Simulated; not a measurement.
# C₄H₆O₂: single points with varied inputs

How do the results and run time of C₄H₆O₂ respond when the settings are drawn wide?

Method: the settings change from run to run; program: unnamed code, Gaussian basis.

### 1 The relaxed structure

The structure was relaxed beforehand with PBE0-D4 in a triple-zeta def2 set.

12 atoms, charge 0, spin multiplicity 1.

Atoms are counted from 1 here; the program's logs count them from 0.

Bond lengths: C1–C2 1.499 Å, C1–H7 1.088 Å, C1–H8 1.093 Å, C1–H9 1.093 Å, C2–O3 1.240 Å, C2–C4 1.438 Å, C4–C5 1.359 Å, C4–H10 1.081 Å, C5–O6 1.307 Å, C5–H11 1.088 Å, O6–H12 1.012 Å. Angles: C2–C1–H7 110.0°, C2–C1–H8 110.0°, C2–C1–H9 110.1°, H7–C1–H8 109.7°, H7–C1–H9 109.8°, H8–C1–H9 107.1°, C1–C2–O3 120.0°, C1–C2–C4 118.8°, O3–C2–C4 121.1°, C2–C4–C5 119.1°, C2–C4–H10 120.9°, C5–C4–H10 119.9°, C4–C5–O6 123.8°, C4–C5–H11 122.1°, O6–C5–H11 114.1°, C5–O6–H12 104.5°.

### 2 LC-wPBE/def2-mTZVP

Options: atoms shaken by 0.08 Å.

Contents of in.yaml:

```yaml
crystal:
  periodic: [false, false, false]
  atoms:
    - {symbol: C, position_ang: [-1.775737, 0.702289, -0.328111]}
    - {symbol: C, position_ang: [-0.415424, 0.186137, 0.274447]}
    - {symbol: O, position_ang: [-0.335026, 0.318804, 1.281106]}
    - {symbol: C, position_ang: [0.626444, -0.243300, -0.551947]}
    - {symbol: C, position_ang: [1.787557, -0.657898, 0.063563]}
    - {symbol: O, position_ang: [2.045548, -0.572497, 1.277456]}
    - {symbol: H, position_ang: [-2.406637, 1.007793, 0.404398]}
    - {symbol: H, position_ang: [-1.445485, 1.476245, -1.189596]}
    - {symbol: H, position_ang: [-2.063888, -0.267261, -0.811496]}
    - {symbol: H, position_ang: [0.531457, -0.458610, -1.559511]}
    - {symbol: H, position_ang: [2.479704, -1.098486, -0.408943]}
    - {symbol: H, position_ang: [1.134166, -0.204343, 1.553682]}
basis:
  gaussian: {orbitals: def2-mTZVP}
hamiltonian: {xc: {name: LC-wPBE}}
```

Command:

```bash
$ dft run in.yaml --threads 4 --pin off --events-out ev --progress --plain --max-ram 10444MiB
```

Log:

```text
Functional definition: LC-wPBE
  name "LC-wPBE"
  cite "Vydrov & Scuseria, J. Chem. Phys. 125, 234109 (2006) doi:10.1063/1.2409292"
  cite "Heyd & Scuseria, J. Chem. Phys. 120, 7274 (2004) doi:10.1063/1.1668634"
  cite "Ernzerhof & Perdew, J. Chem. Phys. 109, 3313 (1998) doi:10.1063/1.476928"
  cite "Perdew, Burke & Ernzerhof, Phys. Rev. Lett. 77, 3865 (1996) doi:10.1103/PhysRevLett.77.3865"
  parent pbe
  parameter omega = 0.4/bohr
  exchange = pbe_x_sr(omega) + exact_x_lr(omega)
  correlation = pbe_c
1304 factors; their error is unknown
460 factors; integrals over basis functions are off by at most 1.6e-5 eV
mean field evaluation 1: about -8326.5278 eV, gradient 5.9e1 eV
mean field evaluation 2: about -8329.1699 eV, gradient 4.8e1 eV
mean field evaluation 4: about -8332.4840 eV, gradient 2.3e0 eV
mean field evaluation 8: about -8332.4992 eV, gradient 8.1e-2 eV
mean field evaluation 16: about -8332.4390 eV, gradient 3.3e-4 eV
mean field -8332.43896534 eV, -306.2114840462 hartree, gradient 3.7e-5 eV, S^2 0.000000; 0 other end points of the search recorded, 0 dependent functions left out
reference -8332.43896534 eV, -306.2114840464 hartree; 23, 23 occupied and 119, 119 virtual orbitals, 1304 factors
Total energy: -8332.43896534 eV, -306.2114840464 hartree
```

It took 0.7 s on 4 threads of AMD EPYC 9R45, shared host; peak memory 0.25 GiB.

### 3 RPBE/x2c-TZVPPall

Set apart from the defaults: charge +1, multiplicity 2, restricted open-shell orbitals, atoms shaken by 0.15 Å, the search for lower states set to full.

Contents of in.yaml:

```yaml
crystal:
  periodic: [false, false, false]
  atoms:
    - {symbol: C, position_ang: [-1.650946, 0.610283, -0.059536]}
    - {symbol: C, position_ang: [-0.390041, 0.278583, 0.243467]}
    - {symbol: O, position_ang: [-0.258536, 0.545459, 1.416890]}
    - {symbol: C, position_ang: [0.764681, -0.087496, -0.848010]}
    - {symbol: C, position_ang: [1.795336, -0.514277, 0.256929]}
    - {symbol: O, position_ang: [1.949879, -0.691517, 1.509484]}
    - {symbol: H, position_ang: [-2.354070, 1.193380, 0.317068]}
    - {symbol: H, position_ang: [-1.704432, 1.335670, -1.452308]}
    - {symbol: H, position_ang: [-1.920262, -0.231183, -0.862679]}
    - {symbol: H, position_ang: [0.362811, -0.583109, -1.692720]}
    - {symbol: H, position_ang: [2.580958, -1.236800, -0.424437]}
    - {symbol: H, position_ang: [0.957166, -0.170100, 1.645890]}
basis:
  gaussian: {orbitals: x2c-TZVPPall}
total_charge: 1
magnetization: {spin_polarized: false, initial_magnetization: 1}
hamiltonian: {xc: {name: RPBE}}
scf: {lower_state_search: full}
```

Same command.

Log, cut to the lines that bear on the results:

```text
Functional definition: RPBE
  name "RPBE"
  cite "Hammer, Hansen & Nørskov, Phys. Rev. B 59, 7413 (1999) doi:10.1103/PhysRevB.59.7413"
  cite "Perdew, Burke & Ernzerhof, Phys. Rev. Lett. 77, 3865 (1996) doi:10.1103/PhysRevLett.77.3865"
[...]
1376 factors; their error is unknown
[...]
mean field -8332.53502570 eV, -306.2150141993 hartree, gradient 1.9e-5 eV, S^2 0.750000; 11 other end points of the search recorded, 0 dependent functions left out
reference -8332.53506593 eV, -306.2150156779 hartree; 23, 22 occupied and 247, 248 virtual orbitals, 1376 factors
Total energy: -8332.53506593 eV, -306.2150156779 hartree
Relativity: scalar
```

Run time: 11 s. Hardware: 4 threads of AMD EPYC 9R45, shared host; peak memory 0.93 GiB.

### 4 LC-wPBE/cc-pVDZ

Options: density fitting with cc-pVTZ-jkfit, finite nuclei, relativity set to scalar.

Contents of in.yaml:

```yaml
crystal:
  periodic: [false, false, false]
  atoms:
    - {symbol: C, position_ang: [-1.711925, 0.660305, -0.381911]}
    - {symbol: C, position_ang: [-0.434891, 0.221145, 0.268111]}
    - {symbol: O, position_ang: [-0.287226, 0.345223, 1.492560]}
    - {symbol: C, position_ang: [0.603873, -0.341134, -0.552670]}
    - {symbol: C, position_ang: [1.764366, -0.740620, 0.030277]}
    - {symbol: O, position_ang: [2.004634, -0.646572, 1.311676]}
    - {symbol: H, position_ang: [-2.395229, 1.054508, 0.367664]}
    - {symbol: H, position_ang: [-1.505590, 1.427259, -1.133360]}
    - {symbol: H, position_ang: [-2.177986, -0.181052, -0.901703]}
    - {symbol: H, position_ang: [0.471476, -0.448053, -1.619825]}
    - {symbol: H, position_ang: [2.581051, -1.171764, -0.544266]}
    - {symbol: H, position_ang: [1.164547, -0.234345, 1.697346]}
basis:
  gaussian: {orbitals: cc-pVDZ, fitting: {mean_field: cc-pVTZ-jkfit}, nuclear_model: gaussian}
hamiltonian: {xc: {name: LC-wPBE}, pseudopotentials: {relativity: scalar}}
output: {forces: true}
```

Same command.

Log, cut to the lines that bear on the results:

```text
Functional definition: LC-wPBE
  name "LC-wPBE"
  cite "Vydrov & Scuseria, J. Chem. Phys. 125, 234109 (2006) doi:10.1063/1.2409292"
  cite "Heyd & Scuseria, J. Chem. Phys. 120, 7274 (2004) doi:10.1063/1.1668634"
  cite "Ernzerhof & Perdew, J. Chem. Phys. 109, 3313 (1998) doi:10.1063/1.476928"
  cite "Perdew, Burke & Ernzerhof, Phys. Rev. Lett. 77, 3865 (1996) doi:10.1103/PhysRevLett.77.3865"
  parent pbe
[...]
654 factors; integrals over basis functions are off by at most 1.0e-1 eV
654 factors; integrals over basis functions are off by at most 7.3e-7 eV
[...]
mean field -8339.01896094 eV, -306.4532944244 hartree, gradient 3.5e-5 eV, S^2 0.000000; 0 other end points of the search recorded, 0 dependent functions left out
[...]
reference -8339.01896094 eV, -306.4532944246 hartree; 23, 23 occupied and 91, 91 virtual orbitals, 654 factors
[...]
Atom 2 at    -0.287226     0.345223     1.492560 Å, force    -0.019504     0.020606     0.075704 eV/Å
Atom 3 at     0.603873    -0.341134    -0.552670 Å, force     0.173693    -0.073668    -0.010515 eV/Å
Atom 4 at     1.764366    -0.740620     0.030277 Å, force    -0.292972     0.143126     0.131482 eV/Å
Atom 5 at     2.004634    -0.646572     1.311676 Å, force     0.141445    -0.038416     0.136909 eV/Å
Atom 6 at    -2.395229     1.054508     0.367664 Å, force    -0.132078     0.080673     0.175357 eV/Å
Atom 7 at    -1.505590     1.427259    -1.133360 Å, force     0.055218     0.138758    -0.121797 eV/Å
Atom 8 at    -2.177986    -0.181052    -0.901703 Å, force    -0.070582    -0.162099    -0.078436 eV/Å
Atom 9 at     0.471476    -0.448053    -1.619825 Å, force    -0.037830    -0.026716    -0.281587 eV/Å
Atom 10 at     2.581051    -1.171764    -0.544266 Å, force     0.223118    -0.115048    -0.137989 eV/Å
Atom 11 at     1.164547    -0.234345     1.697346 Å, force    -0.062550     0.020824    -0.034693 eV/Å
Dipole moment:    -0.110206    -0.035132    -0.539250 e Å
```

It took 0.6 s on 4 threads of AMD EPYC 9R45, shared host.

Largest force 0.352 eV/Å, dipole 2.65 D.

### 5 r2SCANh/aug-cc-pVTZ

This run has D3(BJ) with three-body dispersion.

in.yaml: that of step 4 with these lines changed.

```diff
@@ -16,4 +16,3 @@
 basis:
-  gaussian: {orbitals: cc-pVDZ, fitting: {mean_field: cc-pVTZ-jkfit}, nuclear_model: gaussian}
-hamiltonian: {xc: {name: LC-wPBE}, pseudopotentials: {relativity: scalar}}
-output: {forces: true}
+  gaussian: {orbitals: aug-cc-pVTZ}
+hamiltonian: {xc: {name: r2SCANh}, dispersion: d3bjatm}
```

Launched as before.

Log, cut to the lines that bear on the results:

```text
Functional definition: r2SCANh
  name "r2SCANh"
  cite "Bursch, Neugebauer, Ehlert & Grimme, J. Chem. Phys. 156, 134105 (2022) doi:10.1063/5.0086040"
  cite "Furness, Kaplan, Ning, Perdew & Sun, J. Phys. Chem. Lett. 11, 8208 (2020) doi:10.1021/acs.jpclett.0c02405"
  cite "Furness, Kaplan, Ning, Perdew & Sun, J. Phys. Chem. Lett. 11, 9248 (2020) doi:10.1021/acs.jpclett.0c03077"
  parent r2scan
[...]
1610 factors; their error is unknown
[...]
mean field -8338.01580994 eV, -306.4164293053 hartree, gradient 8.5e-6 eV, S^2 0.000000; 0 other end points of the search recorded, 0 dependent functions left out
reference -8338.01583038 eV, -306.4164300562 hartree; 23, 23 occupied and 391, 391 virtual orbitals, 1610 factors
Total energy: -8338.08534971 eV, -306.4189848448 hartree
```

It took 3.5 s on 4 threads of AMD EPYC 9R45, shared host; peak memory 1.2 GiB.

### 6 B3LYP5/6-31G*

in.yaml: that of step 5 with these lines changed.

```diff
@@ -16,3 +16,3 @@
 basis:
-  gaussian: {orbitals: aug-cc-pVTZ}
-hamiltonian: {xc: {name: r2SCANh}, dispersion: d3bjatm}
+  gaussian: {orbitals: "6-31G*"}
+hamiltonian: {xc: {name: B3LYP5}}
```

Same command.

Log, cut to the lines that bear on the results:

```text
Functional definition: B3LYP5
  name "B3LYP5"
  cite "Stephens, Devlin, Chabalowski & Frisch, J. Phys. Chem. 98, 11623 (1994) doi:10.1021/j100096a001"
  cite "Becke, Phys. Rev. A 38, 3098 (1988) doi:10.1103/PhysRevA.38.3098"
  cite "Lee, Yang & Parr, Phys. Rev. B 37, 785 (1988) doi:10.1103/PhysRevB.37.785"
  cite "Vosko, Wilk & Nusair, Can. J. Phys. 58, 1200 (1980) doi:10.1139/p80-159"
[...]
1194 factors; their error is unknown
[...]
mean field -8334.92668108 eV, -306.3029059137 hartree, gradient 8.3e-5 eV, S^2 0.000000; 0 other end points of the search recorded, 0 dependent functions left out
reference -8334.92686035 eV, -306.3029125014 hartree; 23, 23 occupied and 79, 79 virtual orbitals, 1194 factors
Total energy: -8334.92686035 eV, -306.3029125014 hartree
```

It took 0.4 s on 4 threads of AMD EPYC 9R45, shared host.

### 7 PBE0/ANO-RCC-VTZP

Set apart from the defaults: density fitting with cc-pVTZ-jkfit, D3(BJ) dispersion.

in.yaml: that of step 6 with these lines changed.

```diff
@@ -16,3 +16,4 @@
 basis:
-  gaussian: {orbitals: "6-31G*"}
-hamiltonian: {xc: {name: B3LYP5}}
+  gaussian: {orbitals: ANO-RCC-VTZP, fitting: {mean_field: cc-pVTZ-jkfit}}
+hamiltonian: {xc: {name: PBE0}, dispersion: d3bj}
+output: {forces: true}
```

Same command.

Log, cut to the lines that bear on the results:

```text
Functional definition: PBE0
  name "PBE0"
  cite "Adamo & Barone, J. Chem. Phys. 110, 6158 (1999) doi:10.1063/1.478522"
  cite "Perdew, Burke & Ernzerhof, Phys. Rev. Lett. 77, 3865 (1996) doi:10.1103/PhysRevLett.77.3865"
  parent pbe
[...]
654 factors; integrals over basis functions are off by at most 4.2e-1 eV
[...]
mean field -8338.47013179 eV, -306.4331253252 hartree, gradient 7.3e-5 eV, S^2 0.000000; 0 other end points of the search recorded, 0 dependent functions left out
[...]
reference -8338.47018319 eV, -306.4331272140 hartree; 23, 23 occupied and 241, 241 virtual orbitals, 654 factors
Total energy: -8338.67716275 eV, -306.4407335726 hartree
Relativity: scalar
Atom 0 at    -1.711925     0.660305    -0.381911 Å, force    -0.025907     0.010599    -0.010836 eV/Å
Atom 1 at    -0.434891     0.221145     0.268111 Å, force    -0.004294    -0.003431    -0.015079 eV/Å
Atom 2 at    -0.287226     0.345223     1.492560 Å, force     0.009337    -0.004327    -0.009529 eV/Å
Atom 3 at     0.603873    -0.341134    -0.552670 Å, force    -0.004765     0.002875    -0.000831 eV/Å
Atom 4 at     1.764366    -0.740620     0.030277 Å, force     0.025737    -0.016513    -0.036092 eV/Å
Atom 5 at     2.004634    -0.646572     1.311676 Å, force    -0.097979     0.046801     0.034976 eV/Å
Atom 6 at    -2.395229     1.054508     0.367664 Å, force     0.023509    -0.013775    -0.026674 eV/Å
Atom 7 at    -1.505590     1.427259    -1.133360 Å, force    -0.003760    -0.026032     0.023332 eV/Å
Atom 8 at    -2.177986    -0.181052    -0.901703 Å, force     0.018124     0.025436     0.016179 eV/Å
Atom 9 at     0.471476    -0.448053    -1.619825 Å, force     0.004265     0.004240     0.038372 eV/Å
Atom 10 at     2.581051    -1.171764    -0.544266 Å, force    -0.035259     0.018098     0.022281 eV/Å
Atom 11 at     1.164547    -0.234345     1.697346 Å, force     0.090991    -0.043971    -0.036099 eV/Å
Dipole moment:    -0.123200    -0.039781    -0.604631 e Å
```

Wall time 2.2 s (4 threads of AMD EPYC 9R45, shared host); peak memory 0.66 GiB.

Largest force 0.114 eV/Å, dipole 2.97 D.

### 8 wPBEh/cc-pVTZ

Set apart from the defaults: high accuracy, the search for lower states set to off.

in.yaml: that of step 7 with these lines changed.

```diff
@@ -16,4 +16,6 @@
 basis:
-  gaussian: {orbitals: ANO-RCC-VTZP, fitting: {mean_field: cc-pVTZ-jkfit}}
-hamiltonian: {xc: {name: PBE0}, dispersion: d3bj}
+  gaussian: {orbitals: cc-pVTZ}
+hamiltonian: {xc: {name: wPBEh}}
+accuracy: high
+scf: {lower_state_search: off}
 output: {forces: true}
```

Same command.

Log, cut to the lines that bear on the results:

```text
Functional definition: wPBEh
  name "wPBEh"
  cite "Heyd, Scuseria & Ernzerhof, J. Chem. Phys. 118, 8207 (2003) doi:10.1063/1.1564060"
  cite "Krukau, Vydrov, Izmaylov & Scuseria, J. Chem. Phys. 125, 224106 (2006) doi:10.1063/1.2404663"
  cite "Heyd & Scuseria, J. Chem. Phys. 120, 7274 (2004) doi:10.1063/1.1668634"
  cite "Ernzerhof & Perdew, J. Chem. Phys. 109, 3313 (1998) doi:10.1063/1.476928"
  cite "Perdew, Burke & Ernzerhof, Phys. Rev. Lett. 77, 3865 (1996) doi:10.1103/PhysRevLett.77.3865"
  parent pbe
[...]
4818 factors; integrals over basis functions are off by at most 1.5e-8 eV
110 factors; integrals over basis functions are off by at most 1.9e-9 eV
[...]
mean field -8334.09590359 eV, -306.2723754037 hartree, gradient 9.0e-9 eV, S^2 0.000000; 0 other end points of the search recorded, 0 dependent functions left out
[...]
Atom 4 at     1.764366    -0.740620     0.030277 Å, force     0.004285    -0.008720    -0.044372 eV/Å
Atom 5 at     2.004634    -0.646572     1.311676 Å, force    -0.032337     0.024312     0.068759 eV/Å
Atom 6 at    -2.395229     1.054508     0.367664 Å, force     0.021429    -0.012502    -0.023815 eV/Å
Atom 7 at    -1.505590     1.427259    -1.133360 Å, force    -0.013009    -0.022910     0.019295 eV/Å
Atom 8 at    -2.177986    -0.181052    -0.901703 Å, force     0.009047     0.028770     0.012137 eV/Å
Atom 9 at     0.471476    -0.448053    -1.619825 Å, force     0.004869     0.003278     0.033663 eV/Å
Atom 10 at     2.581051    -1.171764    -0.544266 Å, force    -0.024233     0.012521     0.016207 eV/Å
Atom 11 at     1.164547    -0.234345     1.697346 Å, force     0.079475    -0.038478    -0.031876 eV/Å
Dipole moment:    -0.113604    -0.038943    -0.573024 e Å
Checks for a lower state left out: stability, starts, cluster_reference, orbital_swaps, neighbouring_geometries, increment
```

It took 8 s on 4 threads of AMD EPYC 9R45, shared host; peak memory 2 GiB.

Largest force 0.094 eV/Å, dipole 2.81 D.

### 9 r2SCANh/6-31G

in.yaml: that of step 8 with these lines changed.

```diff
@@ -16,6 +16,4 @@
 basis:
-  gaussian: {orbitals: cc-pVTZ}
-hamiltonian: {xc: {name: wPBEh}}
-accuracy: high
-scf: {lower_state_search: off}
+  gaussian: {orbitals: 6-31G}
+hamiltonian: {xc: {name: r2SCANh}}
 output: {forces: true}
```

The command is unchanged.

Log, cut to the lines that bear on the results:

```text
Functional definition: r2SCANh
  name "r2SCANh"
  cite "Bursch, Neugebauer, Ehlert & Grimme, J. Chem. Phys. 156, 134105 (2022) doi:10.1063/5.0086040"
  cite "Furness, Kaplan, Ning, Perdew & Sun, J. Phys. Chem. Lett. 11, 8208 (2020) doi:10.1021/acs.jpclett.0c02405"
  cite "Furness, Kaplan, Ning, Perdew & Sun, J. Phys. Chem. Lett. 11, 9248 (2020) doi:10.1021/acs.jpclett.0c03077"
  parent r2scan
[...]
850 factors; integrals over basis functions are off by at most 2.4e-4 eV
[...]
mean field -8331.87686214 eV, -306.1908271348 hartree, gradient 6.9e-5 eV, S^2 0.000000; 0 other end points of the search recorded, 0 dependent functions left out
[...]
reference -8331.87686774 eV, -306.1908273404 hartree; 23, 23 occupied and 43, 43 virtual orbitals, 850 factors
Total energy: -8331.87686774 eV, -306.1908273404 hartree
[...]
Atom 2 at    -0.287226     0.345223     1.492560 Å, force     0.352650     0.240043     2.545757 eV/Å
Atom 3 at     0.603873    -0.341134    -0.552670 Å, force    -0.336750     0.085287    -0.376334 eV/Å
Atom 4 at     1.764366    -0.740620     0.030277 Å, force     0.581428    -0.517971    -1.794956 eV/Å
Atom 5 at     2.004634    -0.646572     1.311676 Å, force     0.370012     0.040348     1.286153 eV/Å
Atom 6 at    -2.395229     1.054508     0.367664 Å, force    -0.023294     0.013603     0.028135 eV/Å
Atom 7 at    -1.505590     1.427259    -1.133360 Å, force    -0.025015     0.067457    -0.040400 eV/Å
Atom 8 at    -2.177986    -0.181052    -0.901703 Å, force    -0.067798    -0.037916    -0.024142 eV/Å
Atom 9 at     0.471476    -0.448053    -1.619825 Å, force    -0.027891     0.014017     0.013197 eV/Å
Atom 10 at     2.581051    -1.171764    -0.544266 Å, force    -0.057004     0.033907     0.066319 eV/Å
Atom 11 at     1.164547    -0.234345     1.697346 Å, force    -0.197614     0.215540     0.870773 eV/Å
Dipole moment:    -0.164081    -0.032376    -0.670830 e Å
```

It took 0.65 s on 4 threads of AMD EPYC 9R45, shared host.

Largest force 2.581 eV/Å, dipole 3.32 D.

### 10 PBE0-DH/ANO-RCC-VTZP

in.yaml: that of step 9 with these lines changed.

```diff
@@ -16,4 +16,4 @@
 basis:
-  gaussian: {orbitals: 6-31G}
-hamiltonian: {xc: {name: r2SCANh}}
+  gaussian: {orbitals: ANO-RCC-VTZP}
+hamiltonian: {xc: {name: PBE0-DH}}
 output: {forces: true}
```

The command is unchanged.

Log, cut to the lines that bear on the results:

```text
Functional definition: PBE0-DH
  name "PBE0-DH"
  cite "Brémond & Adamo, J. Chem. Phys. 135, 024106 (2011) doi:10.1063/1.3604569"
  cite "Perdew, Burke & Ernzerhof, Phys. Rev. Lett. 77, 3865 (1996) doi:10.1103/PhysRevLett.77.3865"
[...]
1532 factors; integrals over basis functions are off by at most 1.3e-3 eV
[...]
mean field -8333.71539781 eV, -306.2583920742 hartree, gradient 3.8e-6 eV, S^2 0.000000; 0 other end points of the search recorded, 0 dependent functions left out
6 core orbitals not correlated: weight in the atoms' cores, before any rotation towards them, 1.000 or more for the frozen orbitals, at most 0.000 for the correlated occupied ones
reference -8333.71543051 eV, -306.2583932761 hartree; 17, 17 occupied and 241, 241 virtual orbitals, 1532 factors
second order -37.82151734 eV of doubles, -0.00000000 eV of singles
[...]
Atom 2 at    -0.287226     0.345223     1.492560 Å, force    -0.021966    -0.042753    -0.348967 eV/Å
Atom 3 at     0.603873    -0.341134    -0.552670 Å, force     0.087912    -0.035257     0.004494 eV/Å
Atom 4 at     1.764366    -0.740620     0.030277 Å, force    -0.026786     0.013911     0.018606 eV/Å
Atom 5 at     2.004634    -0.646572     1.311676 Å, force    -0.354790     0.139066    -0.068824 eV/Å
Atom 6 at    -2.395229     1.054508     0.367664 Å, force     0.105506    -0.059323    -0.103930 eV/Å
Atom 7 at    -1.505590     1.427259    -1.133360 Å, force    -0.015382    -0.110425     0.113927 eV/Å
Atom 8 at    -2.177986    -0.181052    -0.901703 Å, force     0.077938     0.112132     0.082175 eV/Å
Atom 9 at     0.471476    -0.448053    -1.619825 Å, force     0.022059     0.015767     0.163095 eV/Å
Atom 10 at     2.581051    -1.171764    -0.544266 Å, force    -0.142975     0.074374     0.094235 eV/Å
Atom 11 at     1.164547    -0.234345     1.697346 Å, force     0.299788    -0.147807    -0.140987 eV/Å
Dipole moment:    -0.129670    -0.038482    -0.613951 e Å
```

It took 13 s on 4 threads of AMD EPYC 9R45, shared host; peak memory 1.1 GiB.

Largest force 0.387 eV/Å, dipole 3.02 D.

### 11 All runs side by side

```
               level  charge  multiplicity  geometry  functions  energy (eV)    time
  LC-wPBE/def2-mTZVP       0             1    shaken        142    -8332.439   0.7 s
   RPBE/x2c-TZVPPall       1             2    shaken        270    -8332.535    11 s
     LC-wPBE/cc-pVDZ       0             1   relaxed        114    -8339.019   0.6 s
 r2SCANh/aug-cc-pVTZ       0             1   relaxed        414    -8338.085   3.5 s
       B3LYP5/6-31G*       0             1   relaxed        102    -8334.927   0.4 s
   PBE0/ANO-RCC-VTZP       0             1   relaxed        264    -8338.677   2.2 s
       wPBEh/cc-pVTZ       0             1   relaxed        264    -8334.096     8 s
       r2SCANh/6-31G       0             1   relaxed         66    -8331.877  0.65 s
PBE0-DH/ANO-RCC-VTZP       0             1   relaxed        264    -8338.443    13 s
```

### 12 Outcome

```
                                         quantity                       value
                                             runs                           9
                                         quickest        B3LYP5/6-31G*, 0.4 s
                                          slowest  PBE0-DH/ANO-RCC-VTZP, 13 s
spread of total energies, same state and geometry                      7.1 eV
                  dipole, same state and geometry              2.65 to 3.32 D
```

What this shows: Run time spans a factor of 33, from B3LYP5/6-31G* to PBE0-DH/ANO-RCC-VTZP. The jobs differ in tasks and options as well as level. The totals spread over 7 eV; they can't be compared across methods or bases. At the PBE0-D4/def2-TZVP geometry and in the same state, runs without warnings or point charges leave forces up to 2.58 eV/Å (r2SCANh/6-31G). At that geometry and state the dipole changes by 25 % between the lowest and highest value.
